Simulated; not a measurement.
Results of PBEsol (plane waves, PAW) for chalcopyrite AgGaS2.

Settings: plane-wave cutoff 520 eV, 8×8×8 k mesh, Fermi–Dirac smearing 0.01 eV, no spin polarisation, scalar-relativistic PAW data made under PBE.

Shape and atoms are relaxed at each volume.

The direct gap at Γ against volume; x = 100 ln(V/20.956 Å³). One gap is withheld.

```csv
V (Å³/atom),x,gap (eV)
20.118,-4.08,?
20.537,-2.02,0.994
20.956,0.00,0.929
21.375,1.98,0.867
21.794,3.92,0.809
```

**Question.** Fit a straight line to the rows shown, give the volume deformation potential and predict the withheld gap.

**Answer.** Means of the 4 rows: x̄ = 0.970, ȳ = 0.8998 eV. Σ(x − x̄)(y − ȳ) = -0.6110 and Σ(x − x̄)² = 19.604, so the slope is -0.0312 eV per unit of x, and dE_g/d ln V = -3.1 eV. At x = -4.08: 0.8998 + (-0.0312) × (-4.08 − (0.970)) = 1.057 eV. The run gives 1.064 eV, 0.007 eV above the line, as the curve bends the same way over all rows.

Measured, for comparison: band gap 2.73 eV (temperature not stated, not corrected to a static lattice, direct or pseudo-direct at Γ; as tabulated in Ghosh et al. (2024), arXiv:2401.16805).

Spin–orbit coupling is not included.

The program is an electronic-structure code.
